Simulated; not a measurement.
Problem. BN (zinc blende, F-43m) is relaxed with r²SCAN (plane waves, PAW). What lattice parameters of the conventional cell result?

Solution. a = 3.609 Å.

Problem. Is it a metal or does it have a gap at this level?

Solution. A gap of 4.99 eV, indirect.

Measured, for comparison: gap (eV) 6.20 [room temperature; 300 K; as given in arXiv:1206.3780] against 4.99; a (Å) 3.593 [static lattice; 0 K; as given in Tamar Goldzak, Xiao Wang, Hong-Zhou Ye et al., The Journal of Chemical Physics (2022), arXiv:2208.04865] against 3.609. The calculation is for a static lattice.

Symmetry was held in the r²SCAN relaxation; phonons on a q-mesh show no instability.

Potentials: the earlier of the program's two PAW sets. The files were generated under PBE; for other functionals the program regenerates the frozen cores, and for LDA and PBEsol the local potential too.
